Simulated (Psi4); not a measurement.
# BLYP/cc-pVDZ run of C3H2N2 (SMILES N#CCC#N), part 2 of 2

Psi4 1.11.

## (3) The distorted shape, same level

Input file calc.in:

```
memory 2.2 GB

molecule system {
  N     -1.87275449    -4.46286603     2.35702138
  C     -1.50520276    -2.35395058     2.01248651
  C     -1.07328696     0.33955166     1.62856975
  C      1.22475040     1.13387347    -1.71263989
  N      2.42699416     1.60107046    -3.45553429
  H     -0.13469779     1.12010304     3.29784043
  H     -2.89600340     1.29830421     1.44107113
  units au
  symmetry c1
  no_reorient
  no_com
}

set {
  basis cc-pVDZ
  reference rks
  puream true
  e_convergence 1e-09
  d_convergence 1e-08
  scf_type pk
  dft_radial_points 99
  dft_spherical_points 590
}

E, wfn = energy("blyp", return_wfn=True)
oeprop(wfn, "LOWDIN_CHARGES", "QUADRUPOLE", "DIPOLE")
```

Command:

```sh
$ psi4 calc.in calc.out -n 1
```

calc.out:

```text
Psi4 1.11 release

   => Loading Basis Set <=

    Name: CC-PVDZ
    Role: ORBITAL
    Keyword: BASIS

         ---------------------------------------------------------
                                   SCF
                              RKS Reference
                        1 Threads,   2098 MiB Core
         ---------------------------------------------------------

  ==> Geometry <==

    Molecular point group: c1
    Full point group: C1

    Geometry (in Bohr), charge = 0, multiplicity = 1:

       Center              X                  Y                   Z               Mass
    ------------   -----------------  -----------------  -----------------  -----------------
         N           -1.872754490000    -4.462866030000     2.357021380000    14.003074004430
         C           -1.505202760000    -2.353950580000     2.012486510000    12.000000000000
         C           -1.073286960000     0.339551660000     1.628569750000    12.000000000000
         C            1.224750400000     1.133873470000    -1.712639890000    12.000000000000
         N            2.426994160000     1.601070460000    -3.455534290000    14.003074004430
         H           -0.134697790000     1.120103040000     3.297840430000     1.007825032230
         H           -2.896003400000     1.298304210000     1.441071130000     1.007825032230

  Running in c1 symmetry.

  Rotational constants: A =      0.53164  B =      0.06950  C =      0.06218 [cm^-1]
  Rotational constants: A =  15938.14620  B =   2083.55481  C =   1863.96550 [MHz]
  Nuclear repulsion =  113.799789491373829

  Charge       = 0
  Multiplicity = 1
  Electrons    = 34
  Nalpha       = 17
  Nbeta        = 17

  ==> Algorithm <==

  SCF Algorithm Type is PK.
  DIIS enabled.
  MOM disabled.
  Fractional occupation disabled.
  Guess Type is SAD.
  Energy threshold   = 1.00e-09
  Density threshold  = 1.00e-08
  Integral threshold = 1.00e-12

  ==> Primary Basis <==

  Basis Set: CC-PVDZ
    Blend: CC-PVDZ
    Number of shells: 36
    Number of basis functions: 80
    Number of Cartesian functions: 85
    Spherical Harmonics?: true
    Max angular momentum: 2

  ==> DFT Potential <==

   => LibXC <=

    Version 7.1.2

   => Composite Functional: BLYP <=

    BLYP GGA Exchange-Correlation Functional

    Deriv               =              1
    GGA                 =           TRUE
    Meta                =          FALSE

    Exchange Hybrid     =          FALSE
    MP2 Hybrid          =          FALSE

   => Exchange Functionals <=

    1.0000     XC_GGA_X_B88

   => Correlation Functionals <=

    1.0000     XC_GGA_C_LYP

   => LibXC Density Thresholds  <==

    XC_GGA_C_LYP:  1.00E-14
    XC_GGA_X_B88:  1.00E-15

   => Molecular Quadrature <=

    Radial Scheme          =       TREUTLER
    Pruning Scheme         =           NONE
    Nuclear Scheme         =       TREUTLER

    Blocking Scheme        =         OCTREE
    BS radius alpha        =              1
    Pruning alpha          =              1
    Radial Points          =             99
    Spherical Points       =            590
    Total Points           =         387214
    Total Blocks           =           2813
    Max Points             =            256
    Max Functions          =             80
    Weights Tolerance      =       1.00E-15

  ==> Integral Setup <==

  Using in-core PK algorithm.
   Calculation information:
      Number of atoms:                   7
      Number of AO shells:              36
      Number of primitives:            120
      Number of atomic orbitals:        85
      Number of basis functions:        80

      Integral cutoff                 1.00e-12
      Number of threads:                 1

  Performing in-core PK
  Using 10500840 doubles for integral storage.
  We computed 203536 shell quartets total.
  Whereas there are 222111 unique shell quartets.

  ==> DiskJK: Disk-Based J/K Matrices <==

    J tasked:                  Yes
    K tasked:                   No
    wK tasked:                  No
    Memory [MiB]:              827
    Schwarz Cutoff:          1E-12

  Cached 100.0% of DFT collocation blocks in 0.728 [GiB].

  Minimum eigenvalue in the overlap matrix is 3.3645363909E-03.
  Reciprocal condition number of the overlap matrix is 7.3825351685E-04.
    Using symmetric orthogonalization.

  ==> Pre-Iterations <==

  SCF Guess: Superposition of Atomic Densities via on-the-fly atomic UHF (no occupation information).

   -------------------------
    Irrep   Nso     Nmo
   -------------------------
     A         80      80
   -------------------------
    Total      80      80
   -------------------------

  ==> Iterations <==

                        Total Energy        Delta E     RMS |[F,P]|

   @RKS iter SAD:  -223.89019899022549   -2.23890e+02   0.00000e+00
   @RKS iter   1:  -224.47440315894261   -5.84204e-01   1.05835e-02 ADIIS/DIIS
   @RKS iter   2:  -221.58366007739838    2.89074e+00   2.75854e-02 ADIIS/DIIS
   @RKS iter   3:  -224.61574179861336   -3.03208e+00   7.58143e-03 ADIIS/DIIS
   @RKS iter   4:  -224.81526137314779   -1.99520e-01   2.59201e-03 ADIIS/DIIS
   @RKS iter   5:  -224.80172504091692    1.35363e-02   3.21582e-03 ADIIS/DIIS
   @RKS iter   6:  -224.83538237670817   -3.36573e-02   7.03935e-04 ADIIS/DIIS
   @RKS iter   7:  -224.83635711537718   -9.74739e-04   3.31424e-04 ADIIS/DIIS
   @RKS iter   8:  -224.83690190468346   -5.44789e-04   7.45598e-05 DIIS
   @RKS iter   9:  -224.83691949208986   -1.75874e-05   2.67552e-05 DIIS
   @RKS iter  10:  -224.83692185705976   -2.36497e-06   7.69877e-06 DIIS
   @RKS iter  11:  -224.83692203922803   -1.82168e-07   1.94800e-06 DIIS
   @RKS iter  12:  -224.83692205254258   -1.33145e-08   3.61234e-07 DIIS
   @RKS iter  13:  -224.83692205296734   -4.24762e-10   4.09099e-08 DIIS
   @RKS iter  14:  -224.83692205297359   -6.25278e-12   5.11638e-09 DIIS
  Energy and wave function converged.

  ==> Post-Iterations <==

   Electrons on quadrature grid:
      Ntotal   =   33.9999998147 ; deviation = -1.853e-07

    Orbital Energies [Eh]
    ---------------------

    Doubly Occupied:

       1A    -14.062324     2A    -14.036768     3A    -10.069478
       4A    -10.003830     5A     -9.988618     6A     -0.862254
       7A     -0.829573     8A     -0.730975     9A     -0.496455
      10A     -0.454041    11A     -0.420388    12A     -0.346202
      13A     -0.338059    14A     -0.324358    15A     -0.307981
      16A     -0.307107    17A     -0.304389

    Virtual:

      18A     -0.170242    19A     -0.027373    20A     -0.015963
      21A      0.003676    22A      0.006656    23A      0.039487
      24A      0.071904    25A      0.116462    26A      0.217946
      27A      0.290890    28A      0.361814    29A      0.394912
      30A      0.423850    31A      0.442338    32A      0.455902
      33A      0.502025    34A      0.508458    35A      0.541476
      36A      0.573877    37A      0.597578    38A      0.642749
      39A      0.654739    40A      0.717722    41A      0.738456
      42A      0.740721    43A      0.791948    44A      0.803624
      45A      0.816793    46A      0.888066    47A      0.917483
      48A      0.964397    49A      1.031206    50A      1.040700
      51A      1.068629    52A      1.078143    53A      1.220256
      54A      1.227539    55A      1.252780    56A      1.332395
      57A      1.333337    58A      1.449272    59A      1.522541
      60A      1.522602    61A      1.539453    62A      1.597015
      63A      1.681189    64A      1.760726    65A      1.813080
      66A      1.824818    67A      1.826355    68A      1.833844
      69A      1.840962    70A      2.001144    71A      2.185813
      72A      2.289254    73A      2.310696    74A      2.337129
      75A      2.345400    76A      2.527690    77A      2.579000
      78A      2.646513    79A      2.741903    80A      2.750236

    Final Occupation by Irrep:
              A
    DOCC [    17 ]
    NA   [    17 ]
    NB   [    17 ]

  @RKS Final Energy:  -224.83692205297359

   => Energetics <=

    Nuclear Repulsion Energy =            113.7997894913738293
    One-Electron Energy =                -527.5383243153376043
    Two-Electron Energy =                 219.4059250331379758
    DFT Exchange-Correlation Energy =     -30.5043122621477814
    Empirical Dispersion Energy =           0.0000000000000000
    VV10 Nonlocal Energy =                  0.0000000000000000
    Total Energy =                       -224.8369220529735912

Computation Completed

Properties will be evaluated at   0.000000,   0.000000,   0.000000 [a0]

Properties computed using the SCF density matrix

 Multipole Moments:

 ------------------------------------------------------------------------------------
     Multipole            Electronic (a.u.)      Nuclear  (a.u.)        Total (a.u.)
 ------------------------------------------------------------------------------------

 L = 1.  Multiply by 2.5417464519 to convert [e a0] to [Debye]
 Dipole X            :          6.5648320           -7.2734594           -0.7086274
 Dipole Y            :         23.6233817          -22.8973144            0.7260673
 Dipole Z            :         -7.4964436            8.6198194            1.1233758
 Magnitude           :                                                    1.5137040

 ------------------------------------------------------------------------------------

	total time  =         17 seconds =       0.28 minutes

Properties will be evaluated at   0.000000,   0.000000,   0.000000 [a0]
OEProp: No title given, name of density matrix used for the following properties is 'SCF density'

 Multipole Moments:

 ------------------------------------------------------------------------------------
     Multipole            Electronic (a.u.)      Nuclear  (a.u.)        Total (a.u.)
 ------------------------------------------------------------------------------------

 L = 1.  Multiply by 2.5417464519 to convert [e a0] to [Debye]
 Dipole X            :          6.5648320           -7.2734594           -0.7086274
 Dipole Y            :         23.6233817          -22.8973144            0.7260673
 Dipole Z            :         -7.4964436            8.6198194            1.1233758
 Magnitude           :                                                    1.5137040

 L = 2.  Multiply by 1.3450342976 to convert [e a0^2] to [Debye ang]
 Quadrupole XX       :       -125.3930902          103.6931122          -21.6999780
 Quadrupole XY       :       -112.4906951          109.1994097           -3.2912854
 Quadrupole XZ       :        137.6656624         -135.4704220            2.1952404
 Quadrupole YY       :       -228.0517742          201.9567096          -26.0950646
 Quadrupole YZ       :        147.8649354         -143.5538648            4.3110706
 Quadrupole ZZ       :       -216.1017784          193.2391673          -22.8626111
 Traceless XX        :         64.4557907          -62.6032175            1.8525732
 Traceless YY        :        -38.2028933           35.6603799           -2.5425133
 Traceless ZZ        :        -26.2528974           26.9428376            0.6899401

 ------------------------------------------------------------------------------------
  Lowdin Charges: (a.u.)
   Center  Symbol    Alpha    Beta     Spin     Total
       1     N     3.46762  3.46762  0.00000  0.06476
       2     C     3.04525  3.04525  0.00000 -0.09050
       3     C     2.99572  2.99572  0.00000  0.00857
       4     C     3.06980  3.06980  0.00000 -0.13960
       5     N     3.49366  3.49366  0.00000  0.01269
       6     H     0.46398  0.46398  0.00000  0.07204
       7     H     0.46398  0.46398  0.00000  0.07204

  Total alpha = 17.00000, Total beta = 17.00000, Total charge =  0.00000

    Psi4 run time: 0:00:17.06
```

Run time: 19 s. Hardware: 1 thread of AMD EPYC 7R43 (Zen 3), shared host; peak memory 1.1 GiB.

## (4) Summary of results

The summary covers parts 1 to 2.

At BLYP/cc-pVDZ:

```
                                                         quantity          value
                                        first shape: total energy  -224.92627 Eh
                                       first shape: dipole moment         3.49 D
                                         first shape: HOMO energy       -8.27 eV
                                         first shape: LUMO energy       -1.06 eV
                                       first shape: HOMO–LUMO gap        7.21 eV
                                    distorted shape: total energy  -224.83692 Eh
                                   distorted shape: dipole moment         3.85 D
                                     distorted shape: HOMO energy       -8.28 eV
                                     distorted shape: LUMO energy       -4.63 eV
                                   distorted shape: HOMO–LUMO gap        3.65 eV
energy change with the C3–C4 bond stretched from 1.458 to 2.187 Å       2.431 eV
```

**Reading.** With the C3–C4 bond stretched from 1.458 to 2.187 Å the energy rises by 2.43 eV (56 kcal/mol). The first shape isn't relaxed at this level, so the change isn't measured from a minimum. A restricted reference can't describe the breaking bond well at this length. Mulliken charges (first shape) run from -0.12 on C4 to +0.13 on C3. The measured dipole moment is 3.73 D (NIST CCCBDB); the computed value is 0.24 D (6 %) too low.
